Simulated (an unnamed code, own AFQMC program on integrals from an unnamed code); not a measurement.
**BSiH (singlet): AFQMC on the coupled-cluster ladder at distance Si1–B2 = 1.722 Å, 6-31G**

Aim: compute BSiH (singlet) with auxiliary-field quantum Monte Carlo on the same integrals as coupled cluster, and set the energies side by side.

Computed with the unnamed code, Gaussian basis, and an in-house AFQMC program on its integrals; all values are calculated. Level: 6-31G, frozen cores.

To be run: Full CI; PBE (unrestricted); CCSD(T) on RHF; r2SCAN (unrestricted); PBE0 (unrestricted); B3LYP (unrestricted); wB97M-V (unrestricted); B2PLYP (unrestricted); Full CI; CCSDT(Q) on RHF; CCSDTQ on RHF; Phaseless AFQMC, CISD trial on RHF; Free-projection AFQMC, CID trial on RHF; UHF; CCSD(T) on UHF; Full CI in the symmetry of the determinant; CCSDT(Q) on UHF; CCSDTQ on UHF; Phaseless AFQMC, CISD trial on UHF.

9 further runs of the same task are left out: 9 that didn't finish.

**1. The system**

The geometry derives from a PBE0/def2-TZVP stationary point (not a proven minimum). One bond is set to the value named and the two fragments are kept rigid.

3 atoms, charge 0, spin multiplicity 1.

Atoms are counted from 1 here; the program's logs count them from 0.

Bond lengths: Si1–B2 1.722 Å, B2–H3 1.186 Å. Angles: Si1–B2–H3 180.0°.

**2. Full CI**

Contents of in.yaml:

```yaml
crystal:
  periodic: [false, false, false]
  atoms:
    - {symbol: Si, position_ang: [0.000000, 0.000000, -1.543322]}
    - {symbol: B, position_ang: [0.000000, 0.000000, 0.178678]}
    - {symbol: H, position_ang: [0.000000, 0.000000, 1.364644]}
basis:
  gaussian: {orbitals: 6-31G}
correlation: {method: fci, electrons: outside_noble_gas}
```

Launch:

```console
> dft run in.yaml --threads 1 --pin off --events-out ev --progress --plain --max-ram 16896MiB --backend cuda --devices 0, --max-vram 18GiB
```

What it wrote:

```text
Functional definition: HF
  name "HF"
  cite "Fock, Z. Phys. 61, 126 (1930) doi:10.1007/BF01340294"
  parent pbe
  exchange = exact_x
  correlation = 0
487 factors; integrals over basis functions are off by at most 1.2e-7 eV
mean field evaluation 1: about -8543.3168 eV, gradient 8.5e0 eV
mean field evaluation 2: about -8543.3190 eV, gradient 8.5e0 eV
mean field evaluation 4: about -8543.7768 eV, gradient 7.0e-1 eV
mean field evaluation 8: about -8543.7810 eV, gradient 5.4e-5 eV
mean field evaluation 16: about -8543.7810 eV, gradient 7.6e-6 eV
mean field -8543.78100013 eV, -313.9781605722 hartree, gradient 2.9e-6 eV, S^2 0.000000; 2 other end points of the search recorded, 0 dependent functions left out; unrestricted orbitals would lower it
6 core orbitals not correlated: weight in the atoms' cores, before any rotation towards them, 1.000 or more for the frozen orbitals, at most 0.000 for the correlated occupied ones
reference -8543.78100013 eV, -313.9781605722 hartree; 4, 4 occupied and 14, 14 virtual orbitals, 487 factors
state -8546.92048608 eV, -314.0935345526 hartree
Total energy: -8546.92048608 eV, -314.0935345526 hartree
```

Wall time 20 s (1 × NVIDIA H100 80GB HBM3 with 1 thread of AMD EPYC 7R13 (Zen 3), shared host); peak host memory 0.8 GiB.

From the report: 2,341,648 determinants, symmetry A1.

**3. PBE (unrestricted)**

Edit in.yaml of step 2 so:

```diff
@@ -8,2 +8,4 @@
   gaussian: {orbitals: 6-31G}
-correlation: {method: fci, electrons: outside_noble_gas}
+magnetization: {spin_polarized: true, initial_magnetization: 0}
+hamiltonian: {xc: {name: PBE}}
+output: {orbitals: {seedname: orbitals}}
```

Launch:

```console
> dft run in.yaml --threads 1 --pin off --events-out ev --progress --plain --max-ram 5632MiB --backend cpu
```

What it wrote (excerpt; [...] marks lines left out):

```text
Functional definition: PBE
  name "PBE"
  cite "Perdew, Burke & Ernzerhof, Phys. Rev. Lett. 77, 3865 (1996) doi:10.1103/PhysRevLett.77.3865"
  parent pbe
[...]
298 factors; integrals over basis functions are off by at most 2.4e-4 eV
[...]
mean field -8559.30587413 eV, -314.5486891684 hartree, gradient 1.7e-5 eV, S^2 1.000000; 12 other end points of the search recorded, 0 dependent functions left out
reference -8559.30589710 eV, -314.5486900126 hartree; 10, 10 occupied and 14, 14 virtual orbitals, 298 factors
Total energy: -8559.30589710 eV, -314.5486900126 hartree
```

It took 2.5 s on 1 thread of AMD EPYC 7R13 (Zen 3), shared host; peak memory 0.72 GiB.

From the report: ⟨S²⟩ of the determinant 1.000 (pure singlet: 0.00). The determinant is far from a pure spin state, so its energy mixes those of several spin states (harmless only where they are near-degenerate, as at dissociation).

**4. CCSD(T) on RHF**

Edit in.yaml of step 3 so:

```diff
@@ -8,4 +8,3 @@
   gaussian: {orbitals: 6-31G}
-magnetization: {spin_polarized: true, initial_magnetization: 0}
-hamiltonian: {xc: {name: PBE}}
-output: {orbitals: {seedname: orbitals}}
+magnetization: {spin_polarized: false}
+correlation: {method: ccsd_t, electrons: outside_noble_gas, hamiltonian_folder: ham}
```

Launch:

```console
> dft run in.yaml --threads 1 --pin off --events-out ev --progress --plain --max-ram 16896MiB --backend cuda --devices 0, --max-vram 18GiB
```

What it wrote (excerpt; [...] marks lines left out):

```text
Functional definition: HF
  name "HF"
  cite "Fock, Z. Phys. 61, 126 (1930) doi:10.1007/BF01340294"
  parent pbe
[...]
298 factors; integrals over basis functions are off by at most 2.4e-4 eV
[...]
mean field -8543.78098184 eV, -313.9781599000 hartree, gradient 1.7e-6 eV, S^2 0.000000; 2 other end points of the search recorded, 0 dependent functions left out; unrestricted orbitals would lower it
[...]
6 core orbitals not correlated: weight in the atoms' cores, before any rotation towards them, 1.000 or more for the frozen orbitals, at most 0.000 for the correlated occupied ones
reference -8543.78098184 eV, -313.9781599000 hartree; 4, 4 occupied and 14, 14 virtual orbitals, 298 factors
second order -2.22679592 eV of doubles, -0.00000000 eV of singles
cycle   1  -2.67477743 eV  change   -4.5e-1 eV  update   7.2e-2
[...]
cycle  13  -2.95292929 eV  change    3.6e-6 eV  update   9.3e-6
perturbative correction -0.08048819 eV, -0.0029578865 hartree
Total energy: -8546.81439933 eV, -314.0896359363 hartree
```

Wall time 4.3 s (1 × NVIDIA H100 80GB HBM3 with 1 thread of AMD EPYC 7R13 (Zen 3), shared host); peak host memory 0.82 GiB.

From the report: correlation -3.0334 eV; T1 0.012; largest double amplitude 0.16.

This run also writes the integrals to the folder ham.

**5. r2SCAN (unrestricted)**

Edit in.yaml of step 4 so:

```diff
@@ -8,3 +8,3 @@
   gaussian: {orbitals: 6-31G}
-magnetization: {spin_polarized: false}
-correlation: {method: ccsd_t, electrons: outside_noble_gas, hamiltonian_folder: ham}
+magnetization: {spin_polarized: true, initial_magnetization: 0}
+hamiltonian: {xc: {name: r2SCAN}}
```

Launch:

```console
> dft run in.yaml --threads 1 --pin off --events-out ev --progress --plain --max-ram 5632MiB --backend cpu
```

What it wrote (excerpt; [...] marks lines left out):

```text
Functional definition: r2SCAN
  name "r2SCAN"
  cite "Furness, Kaplan, Ning, Perdew & Sun, J. Phys. Chem. Lett. 11, 8208 (2020) doi:10.1021/acs.jpclett.0c02405"
  cite "Furness, Kaplan, Ning, Perdew & Sun, J. Phys. Chem. Lett. 11, 9248 (2020) doi:10.1021/acs.jpclett.0c03077"
  parent r2scan
[...]
298 factors; integrals over basis functions are off by at most 2.4e-4 eV
[...]
mean field -8563.28075944 eV, -314.6947635093 hartree, gradient 1.9e-5 eV, S^2 1.000001; 11 other end points of the search recorded, 0 dependent functions left out
reference -8563.28076788 eV, -314.6947638194 hartree; 10, 10 occupied and 14, 14 virtual orbitals, 298 factors
Total energy: -8563.28076788 eV, -314.6947638194 hartree
```

Wall time 4.7 s (1 thread of AMD EPYC 7R13 (Zen 3), shared host); peak memory 0.72 GiB.

From the report: ⟨S²⟩ of the determinant 1.000 (pure singlet: 0.00). The determinant is far from a pure spin state, so its energy mixes those of several spin states (harmless only where they are near-degenerate, as at dissociation).

**6. PBE0 (unrestricted)**

Edit in.yaml of step 5 so:

```diff
@@ -9,2 +9,3 @@
 magnetization: {spin_polarized: true, initial_magnetization: 0}
-hamiltonian: {xc: {name: r2SCAN}}
+hamiltonian: {xc: {name: PBE0}}
+output: {orbitals: {seedname: orbitals}}
```

Same command.

What it wrote (excerpt; [...] marks lines left out):

```text
Functional definition: PBE0
  name "PBE0"
  cite "Adamo & Barone, J. Chem. Phys. 110, 6158 (1999) doi:10.1063/1.478522"
  cite "Perdew, Burke & Ernzerhof, Phys. Rev. Lett. 77, 3865 (1996) doi:10.1103/PhysRevLett.77.3865"
  parent pbe
[...]
298 factors; integrals over basis functions are off by at most 2.4e-4 eV
[...]
mean field -8560.15520731 eV, -314.5799015871 hartree, gradient 1.2e-5 eV, S^2 1.000000; 9 other end points of the search recorded, 0 dependent functions left out
reference -8560.15522445 eV, -314.5799022168 hartree; 10, 10 occupied and 14, 14 virtual orbitals, 298 factors
Total energy: -8560.15522445 eV, -314.5799022168 hartree
```

It took 1.7 s on 1 thread of AMD EPYC 7R13 (Zen 3), shared host; peak memory 0.72 GiB.

From the report: ⟨S²⟩ of the determinant 1.000 (pure singlet: 0.00). The determinant is far from a pure spin state, so its energy mixes those of several spin states (harmless only where they are near-degenerate, as at dissociation).

**7. B3LYP (unrestricted)**

Edit in.yaml of step 6 so:

```diff
@@ -9,3 +9,2 @@
 magnetization: {spin_polarized: true, initial_magnetization: 0}
-hamiltonian: {xc: {name: PBE0}}
-output: {orbitals: {seedname: orbitals}}
+hamiltonian: {xc: {name: B3LYP}}
```

The command is unchanged.

What it wrote (excerpt; [...] marks lines left out):

```text
Functional definition: B3LYP
  name "B3LYP"
  cite "Stephens, Devlin, Chabalowski & Frisch, J. Phys. Chem. 98, 11623 (1994) doi:10.1021/j100096a001"
  cite "Becke, Phys. Rev. A 38, 3098 (1988) doi:10.1103/PhysRevA.38.3098"
  cite "Lee, Yang & Parr, Phys. Rev. B 37, 785 (1988) doi:10.1103/PhysRevB.37.785"
  cite "Vosko, Wilk & Nusair, Can. J. Phys. 58, 1200 (1980) doi:10.1139/p80-159"
[...]
298 factors; integrals over basis functions are off by at most 2.4e-4 eV
[...]
mean field -8565.22638487 eV, -314.7662639249 hartree, gradient 1.1e-5 eV, S^2 1.000000; 7 other end points of the search recorded, 0 dependent functions left out
reference -8565.22654488 eV, -314.7662698052 hartree; 10, 10 occupied and 14, 14 virtual orbitals, 298 factors
Total energy: -8565.22654488 eV, -314.7662698052 hartree
```

It took 1.7 s on 1 thread of AMD EPYC 7R13 (Zen 3), shared host; peak memory 0.72 GiB.

From the report: ⟨S²⟩ of the determinant 1.000 (pure singlet: 0.00). The determinant is far from a pure spin state, so its energy mixes those of several spin states (harmless only where they are near-degenerate, as at dissociation).

**8. wB97M-V (unrestricted)**

Edit in.yaml of step 7 so:

```diff
@@ -9,2 +9,3 @@
 magnetization: {spin_polarized: true, initial_magnetization: 0}
-hamiltonian: {xc: {name: B3LYP}}
+hamiltonian: {xc: {name: wB97M-V}}
+output: {orbitals: {seedname: orbitals}}
```

Launched as before.

What it wrote (excerpt; [...] marks lines left out):

```text
Functional definition: wB97M-V
  name "wB97M-V"
  cite "Mardirossian & Head-Gordon, J. Chem. Phys. 144, 214110 (2016) doi:10.1063/1.4952647"
  cite "Becke, J. Chem. Phys. 107, 8554 (1997) doi:10.1063/1.475007"
  cite "Vydrov & Van Voorhis, J. Chem. Phys. 133, 244103 (2010) doi:10.1063/1.3521275"
  # Of w^i u^j: cxij and so on, Table III.
[...]
  gx(w, u) = 1 - cx + cx01*u + cx10*w
  gss(w, u) = css00 + css04*u^4 + css10*w + css20*w^2 + css43*w^4*u^3
  gos(w, u) = cos00 + cos10*w + (cos20 + cos21*u)*w^2 + (cos60 + cos61*u)*w^6
[...]
      + integral(e_c_pw_mod_opposite_spin*gos(b97_w_opposite, b97_u_opposite)) + vv10(b, c)
298 factors; integrals over basis functions are off by at most 2.4e-4 eV
116 factors; integrals over basis functions are off by at most 6.7e-6 eV
[...]
mean field -8563.52694055 eV, -314.7038104983 hartree, gradient 3.7e-5 eV, S^2 1.000000; 6 other end points of the search recorded, 0 dependent functions left out
reference -8563.52696903 eV, -314.7038115448 hartree; 10, 10 occupied and 14, 14 virtual orbitals, 298 factors
Total energy: -8563.52696903 eV, -314.7038115448 hartree
```

Run time: 5.5 s. Hardware: 1 thread of AMD EPYC 7R13 (Zen 3), shared host; peak memory 0.72 GiB.

From the report: ⟨S²⟩ of the determinant 1.000 (pure singlet: 0.00). The determinant is far from a pure spin state, so its energy mixes those of several spin states (harmless only where they are near-degenerate, as at dissociation).

**9. B2PLYP (unrestricted)**

Edit in.yaml of step 8 so:

```diff
@@ -9,3 +9,3 @@
 magnetization: {spin_polarized: true, initial_magnetization: 0}
-hamiltonian: {xc: {name: wB97M-V}}
-output: {orbitals: {seedname: orbitals}}
+hamiltonian: {xc: {name: B2PLYP}}
+correlation: {electrons: outside_noble_gas}
```

Launched as before.

What it wrote (excerpt; [...] marks lines left out):

```text
Functional definition: B2PLYP
  name "B2PLYP"
  cite "Grimme, J. Chem. Phys. 124, 034108 (2006) doi:10.1063/1.2148954"
  cite "Becke, Phys. Rev. A 38, 3098 (1988) doi:10.1103/PhysRevA.38.3098"
  cite "Lee, Yang & Parr, Phys. Rev. B 37, 785 (1988) doi:10.1103/PhysRevB.37.785"
[...]
298 factors; integrals over basis functions are off by at most 2.4e-4 eV
[...]
mean field -8558.90034863 eV, -314.5337863812 hartree, gradient 1.5e-6 eV, S^2 1.000000; 7 other end points of the search recorded, 0 dependent functions left out
6 core orbitals not correlated: weight in the atoms' cores, before any rotation towards them, 1.000 or more for the frozen orbitals, at most 0.000 for the correlated occupied ones
reference -8558.90044987 eV, -314.5337901017 hartree; 4, 4 occupied and 14, 14 virtual orbitals, 298 factors
second order -2.64088263 eV of doubles, -0.00000000 eV of singles
Total energy: -8559.61348818 eV, -314.5599937763 hartree
```

Run time: 1.3 s. Hardware: 1 thread of AMD EPYC 7R13 (Zen 3), shared host; peak memory 0.72 GiB.

From the report: ⟨S²⟩ of the determinant 1.000 (pure singlet: 0.00). The determinant is far from a pure spin state, so its energy mixes those of several spin states (harmless only where they are near-degenerate, as at dissociation).

**10. Full CI**

Contents of in.yaml:

```yaml
hamiltonian:
  integrals:
    folder: ../ham
correlation: {method: fci}
```

Launch:

```console
> dft run in.yaml --threads 1 --pin off --events-out ev --progress --plain --max-ram 16896MiB --backend cuda --devices 0, --max-vram 18GiB
```

What it wrote:

```text
Functional definition: HF
  name "HF"
  cite "Fock, Z. Phys. 61, 126 (1930) doi:10.1007/BF01340294"
  parent pbe
  exchange = exact_x
  correlation = 0
reference -8543.78098184 eV, -313.9781599000 hartree; 4, 4 occupied and 14, 14 virtual orbitals, 298 factors
state -8546.92045600 eV, -314.0935334472 hartree
Total energy: -8546.92045600 eV, -314.0935334472 hartree
```

Wall time 17 s (1 × NVIDIA H100 80GB HBM3 with 1 thread of AMD EPYC 7R13 (Zen 3), shared host); peak host memory 0.74 GiB.

From the report: 2,341,648 determinants.

**11. CCSDT(Q) on RHF**

Contents of in.yaml:

```yaml
crystal:
  periodic: [false, false, false]
  atoms:
    - {symbol: Si, position_ang: [0.000000, 0.000000, -1.543322]}
    - {symbol: B, position_ang: [0.000000, 0.000000, 0.178678]}
    - {symbol: H, position_ang: [0.000000, 0.000000, 1.364644]}
basis:
  gaussian: {orbitals: 6-31G}
magnetization: {spin_polarized: false}
correlation: {method: ccsdt_q, electrons: outside_noble_gas}
```

Launched as before.

What it wrote (excerpt; [...] marks lines left out):

```text
Functional definition: HF
  name "HF"
  cite "Fock, Z. Phys. 61, 126 (1930) doi:10.1007/BF01340294"
  parent pbe
[...]
487 factors; integrals over basis functions are off by at most 1.2e-7 eV
[...]
mean field -8543.78100013 eV, -313.9781605722 hartree, gradient 2.9e-6 eV, S^2 0.000000; 2 other end points of the search recorded, 0 dependent functions left out; unrestricted orbitals would lower it
[...]
6 core orbitals not correlated: weight in the atoms' cores, before any rotation towards them, 1.000 or more for the frozen orbitals, at most 0.000 for the correlated occupied ones
reference -8543.78100013 eV, -313.9781605722 hartree; 4, 4 occupied and 14, 14 virtual orbitals, 487 factors
second order -2.22682197 eV of doubles, -0.00000000 eV of singles
cycle   1  -2.67478772 eV  change   -4.5e-1 eV  update   7.6e-2
[...]
cycle  25  -3.09391929 eV  change    5.6e-7 eV  update   1.6e-7
perturbative correction -0.03722126 eV, -0.0013678560 hartree
WARN: these amplitudes may be one of several solutions (largest doubles amplitude 0.67, level shift 0.00 eV)
Total energy: -8546.91214068 eV, -314.0932278648 hartree
```

Wall time 5.5 s (1 × NVIDIA H100 80GB HBM3 with 1 thread of AMD EPYC 7R13 (Zen 3), shared host); peak host memory 0.82 GiB.

From the report: correlation -3.1311 eV; T1 0.011; largest double amplitude 0.67. The report flags that the cluster equations may have other roots.

**12. CCSDTQ on RHF**

Edit in.yaml of step 11 so:

```diff
@@ -9,2 +9,2 @@
 magnetization: {spin_polarized: false}
-correlation: {method: ccsdt_q, electrons: outside_noble_gas}
+correlation: {method: ccsdtq, electrons: outside_noble_gas}
```

The command is unchanged.

What it wrote (excerpt; [...] marks lines left out):

```text
Functional definition: HF
  name "HF"
  cite "Fock, Z. Phys. 61, 126 (1930) doi:10.1007/BF01340294"
  parent pbe
[...]
487 factors; integrals over basis functions are off by at most 1.2e-7 eV
[...]
mean field -8543.78100013 eV, -313.9781605722 hartree, gradient 2.9e-6 eV, S^2 0.000000; 2 other end points of the search recorded, 0 dependent functions left out; unrestricted orbitals would lower it
[...]
6 core orbitals not correlated: weight in the atoms' cores, before any rotation towards them, 1.000 or more for the frozen orbitals, at most 0.000 for the correlated occupied ones
reference -8543.78100013 eV, -313.9781605722 hartree; 4, 4 occupied and 14, 14 virtual orbitals, 487 factors
second order -2.22682197 eV of doubles, -0.00000000 eV of singles
cycle   1  -2.67478821 eV  change   -4.5e-1 eV  update   7.6e-2
[...]
cycle  28  -3.13778572 eV  change    4.0e-7 eV  update   5.6e-7
WARN: these amplitudes may be one of several solutions (largest doubles amplitude 0.95, level shift 0.00 eV)
Total energy: -8546.91878585 eV, -314.0934720705 hartree
```

Run time: 7 s. Hardware: 1 × NVIDIA H100 80GB HBM3 with 1 thread of AMD EPYC 7R13 (Zen 3), shared host; peak host memory 0.84 GiB.

From the report: correlation -3.1378 eV; T1 0.011; largest double amplitude 0.95. The report flags that the cluster equations may have other roots.

**13. Phaseless AFQMC, CISD trial on RHF**

It reads the integrals that the CCSD(T) run on this determinant wrote.

Launch:

```console
> afqmc ham --method phaseless --trial cisd --walkers 4000 --populations 20 --least-time 60 --time-step 0.005 --steps-per-block 50 --equilibration-blocks 28 --max-blocks 4000 --target-error 0.00017 --factor-cut 1e-05 --seed 6913 --release-times 0.24,0.51,0.99,1.62,2.4 --release-step 0.03 --release-every 3 --taylor-order 6
```

What it wrote:

```text
orbitals 18  electrons 4 4  factors 106 of 298
reference energy -313.97815990 Eh
CCSD correlation -0.10851818 Eh in 15 cycles, weight of the determinant in the CISD state 0.8827
energy of the start -314.086677 Eh
 block  time / (1/Eh)  mean weight  energy / Eh
     1     0.250  0.9999  -314.085717
     2     0.500  0.9999  -314.085798
     3     0.750  1.0001  -314.086294
     4     1.000  1.0001  -314.086894
     5     1.250  0.9999  -314.087496
     6     1.500  0.9999  -314.087848
     7     1.750  1.0000  -314.088192
     8     2.000  1.0000  -314.088465
     9     2.250  1.0002  -314.089044
    10     2.500  1.0000  -314.088758
    11     2.750  1.0000  -314.088860
    12     3.000  0.9999  -314.088901
    13     3.250  1.0000  -314.088992
    14     3.500  0.9999  -314.089275
    15     3.750  1.0000  -314.089422
    16     4.000  1.0000  -314.089507
    17     4.250  0.9999  -314.089597
    18     4.500  1.0000  -314.089692
    19     4.750  1.0001  -314.090077
    20     5.000  1.0001  -314.089821
    21     5.250  1.0001  -314.090181
    22     5.500  1.0000  -314.089889
    23     5.750  1.0001  -314.089728
    24     6.000  0.9998  -314.089756
    25     6.250  0.9999  -314.090305
    26     6.500  0.9998  -314.089842
    27     6.750  1.0001  -314.090017
    28     7.000  1.0000  -314.089945
    29     7.250  1.0001  -314.090450
    30     7.500  1.0000  -314.090470
    31     7.750  0.9999  -314.090211
    32     8.000  0.9999  -314.090256
    33     8.250  1.0001  -314.090033
    34     8.500  1.0000  -314.090038
    35     8.750  1.0000  -314.090025
    36     9.000  0.9999  -314.089948
    37     9.250  0.9999  -314.090068
    38     9.500  0.9999  -314.090273
    39     9.750  1.0000  -314.090403
    40    10.000  1.0001  -314.089809
    41    10.250  0.9999  -314.090305
    42    10.500  1.0000  -314.090536
    43    10.750  0.9999  -314.090245
    44    11.000  0.9999  -314.090068
    45    11.250  1.0001  -314.090496
    46    11.500  0.9997  -314.090317
    47    11.750  1.0000  -314.089912
    48    12.000  1.0001  -314.090122
    49    12.250  1.0000  -314.090311
    50    12.500  0.9999  -314.090308
    51    12.750  1.0001  -314.090850
    52    13.000  0.9998  -314.090613
    53    13.250  1.0001  -314.090572
    54    13.500  1.0001  -314.090662
    55    13.750  1.0000  -314.090022
    56    14.000  0.9999  -314.090383
    57    14.250  1.0001  -314.090541
    58    14.500  1.0000  -314.091058
    59    14.750  1.0000  -314.090599
    60    15.000  0.9999  -314.090099
    61    15.250  1.0001  -314.090271
    62    15.500  0.9999  -314.090536
    63    15.750  0.9999  -314.091233
    64    16.000  1.0000  -314.091385
    65    16.250  0.9998  -314.090912
    66    16.500  0.9999  -314.090688
    67    16.750  0.9999  -314.091207
    68    17.000  1.0000  -314.090335
    69    17.250  0.9999  -314.090464
    70    17.500  0.9999  -314.090513
    71    17.750  1.0002  -314.089805
    72    18.000  1.0002  -314.090302
    73    18.250  0.9999  -314.090470
    74    18.500  1.0001  -314.090977
    75    18.750  0.9999  -314.090210
    76    19.000  1.0002  -314.090257
    77    19.250  0.9999  -314.090910
    78    19.500  0.9998  -314.090414
error from the spread of 20 populations
released: time / (1/Eh)  energy / Eh  error  mean overlap
  0.24  -314.090495  0.000113  0.9998
  0.51  -314.090470  0.000106  1.0023
  0.99  -314.090603  0.000097  1.0001
  1.62  -314.090647  0.000096  1.0005
  2.40  -314.090674  0.000092  1.0038
energy -314.090418 +/- 0.000113 Eh
```

Energy -8546.8357 ± 0.0031 eV. Caveats: constraint bias not in the error.

[end of part 1 of 2]
